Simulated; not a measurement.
Fe, first-principles data

Fe:
```
Fe
1.0
   -1.40225     1.40225     1.40225
    1.40225    -1.40225     1.40225
    1.40225     1.40225    -1.40225
Fe
1
Direct
  0.00000   0.00000   0.00000
```
The run is spin-polarised; directions of the spins, atom by atom: ↑.

Space group Im-3m (No. 229), bcc (W type); conventional cell a = b = c = 2.8045 Å, α = β = γ = 90.00°.

Method: plane-wave PAW PBE+D3(BJ). Geometry: relaxed at this level of theory. Other levels are named where they apply.

**Cell and energy**

```
Property              Value
---------------  ----------
Volume per atom    11.03 Å³
Density          8.41 g/cm³
```

**Electronic structure**

```
Property                                                                     Value
------------------------------------  --------------------------------------------
Electronic character                                             metallic (no gap)
Density of states at the Fermi level  0.95 states/eV per atom (mean over ±0.08 eV)
```

**Magnetism**

```
Item                       Value
--------------  ----------------
Magnetic order     ferromagnetic
Net moment      2.10 μB per atom
```

**Mechanics**

```
Item                                                                          Result
--------------------------------------------  --------------------------------------
Bulk modulus (Birch–Murnaghan fit)                                           209 GPa
Pressure derivative B′                                                           5.3
Elastic constants (relaxed ions, GPa)                C11 = 305, C12 = 164, C44 = 128
Mechanical stability                          stable (all eigenvalues of C positive)
Hill bulk and shear moduli                                           211 and 101 GPa
Young's modulus                                                              261 GPa
Poisson's ratio                                                                 0.29
Debye temperature from the elastic constants                                   518 K
```

Measured values beside these (the calculation is for a static lattice, so differences also hold thermal and zero-point effects unless the basis says static lattice):

| quantity | measured | PBE+D3(BJ) | basis and source |
|---|---|---|---|
| a (Å) | 2.853 | 2.804 | static lattice; 0 K; static lattice: zero-point anharmonic expansion removed; as given in Daniel Mejia-Rodriguez, S. B. Trickey, Physical review. B. (2018), arXiv:1807.09216 |
| B₀ (GPa) | 174 | 209 | static lattice; 0 K; corrected for temperature and zero-point phonon effects; as given in H. Levämäki, M. P. J. Punkkinen, K. Kokko et al., Physical Review B (2014), arXiv:1402.3671 |
| C11 (GPa) | 243 | 305 | 0 K or low temperature; 4 K; as given in Xianwei Sha, R. E. Cohen, Physical Review B (2006), arXiv:cond-mat/0612308 |
| C12 (GPa) | 138 | 164 | 0 K or low temperature; 4 K; as given in Xianwei Sha, R. E. Cohen, Physical Review B (2006), arXiv:cond-mat/0612308 |
| C44 (GPa) | 122 | 128 | 0 K or low temperature; 4 K; as given in Xianwei Sha, R. E. Cohen, Physical Review B (2006), arXiv:cond-mat/0612308 |

The PBE+D3(BJ) relaxation kept the symmetry of its start. Magnetic state: ferromagnetic, chosen from 3 collinear starts compared on coarse meshes (ties went to the first, and starts can fall back to one state), not a proven ground state. Textbook magnetic order: ferromagnetic. The pairwise dispersion correction was not fitted to metals. As this level gives no gap, shear constants depend on the k-mesh and smearing (Fermi–Dirac, 0.1 eV here). On the denser mesh and wider smearing of the elastic run this cell carries a stress of 0.4 GPa.

Potentials: the earlier of the program's two PAW sets.
